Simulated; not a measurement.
System: rutile GeO2. Method: PBE (PAW).

Settings: plane-wave cutoff 520 eV, 8×8×12 k mesh (along the axes of the cell as run), Fermi–Dirac smearing 0.01 eV, scalar-relativistic PAW data made under PBE.

Shape and atoms are relaxed at each volume.

The direct gap at Γ against volume; x = 100 ln(V/9.750 Å³). One gap is withheld.

| V (Å³/atom) | x | gap (eV) |
|---|---|---|
| 9.360 | -4.08 | 1.681 |
| 9.555 | -2.02 | 1.442 |
| 9.750 | 0.00 | 1.228 |
| 9.945 | 1.98 | 1.041 |
| 10.140 | 3.92 | ? |

### Question
Fit a straight line to the rows shown, give the volume deformation potential and predict the withheld gap.

### Answer
Means of the 4 rows: x̄ = -1.030, ȳ = 1.3480 eV. Σ(x − x̄)(y − ȳ) = -2.1564 and Σ(x − x̄)² = 20.404, so the slope is -0.1057 eV per unit of x, and dE_g/d ln V = -10.6 eV. At x = 3.92: 1.3480 + (-0.1057) × (3.92 − (-1.030)) = 0.825 eV. The run gives 0.883 eV, 0.058 eV above the line, as the curve bends the same way over all rows.

Measured, for comparison: band gap 4.68 eV (temperature not stated, not corrected to a static lattice, direct (forbidden), UV absorption; as tabulated in Mengle et al. (2019), arXiv:1905.10301).

Spin–orbit coupling is not included.

The program is a quantum-chemistry and plane-wave code.
